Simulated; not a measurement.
For naphthalene C₁₀H₈, LDA (PAW) gives:

| Property | Result |
|---|---|
| volume per atom | 8.56 Å³/atom |
| formation enthalpy | -0.022 eV/atom |

Question: What does r²SCAN (plane waves, PAW) give for the same quantities?

Answer: 
- equilibrium volume per atom: 9.98 Å³/atom (rises by 17 %)
- formation enthalpy: -0.012 eV/atom (moves by +0.010 eV/atom)

For comparison: equilibrium volume per atom 9.47 Å³/atom (measured, 10 K, zero-point motion not removed, unit-cell volume / atoms in the cell; as tabulated in Loboda et al. (2018), arXiv:1809.09959).

Changes are worked out from the printed values.

Unless a cell is named, each level is at its own relaxed cell. Formation enthalpies are static-lattice energies against graphite and H₂ gas, without zero-point or thermal terms, which are large enough here to change the sign.

Caveats: LDA has no dispersion term either, though it tends to give short spacings of layers, chains or molecules (LDA); the cell comes from a level without a dispersion term, which matters for the spacing of layers, chains or molecules (r²SCAN). The program's density-functional and Hartree–Fock values are scalar-relativistic unless marked +SOC, with PAW data made under PBE.
